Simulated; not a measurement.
System: 2H MoSe2. Method: r²SCAN (PAW).

Numerical settings: plane-wave cutoff 560 eV, 12×12×4 k mesh (along the axes of the cell as run), Fermi–Dirac smearing 0.01 eV, no spin polarisation, scalar-relativistic PAW data made under PBE.

Properties against volume:

Shape and atoms are relaxed at each volume.

```csv
V (Å³/atom),P (GPa),direct gap at Γ (eV),smallest gap on the k mesh (eV),c (Å)
20.841,1.10,2.601,1.072,13.196
21.275,0.45,2.635,1.142,13.413
21.710,0.00,2.672,1.213,13.643
22.144,-0.29,2.714,1.259,13.887
22.578,-0.48,2.754,1.294,14.139
```

The fundamental gap (1.19 eV at the equilibrium volume, with added k points) lies elsewhere than Γ–Γ.

Measured, for comparison: band gap 1.09 eV (room temperature, not corrected to a static lattice, bulk 2H; as tabulated in Bastos et al. (2019), arXiv:1903.08112).

Note: for a layered or molecular solid the relaxed cell lies over 5 % above the published volume, where the minimum can be shallow; the cell comes from a level without a dispersion term, which matters for the spacing of layers, chains or molecules; the bulk modulus comes from volumes at which shape and atoms were relaxed.

Spin–orbit coupling is not included.
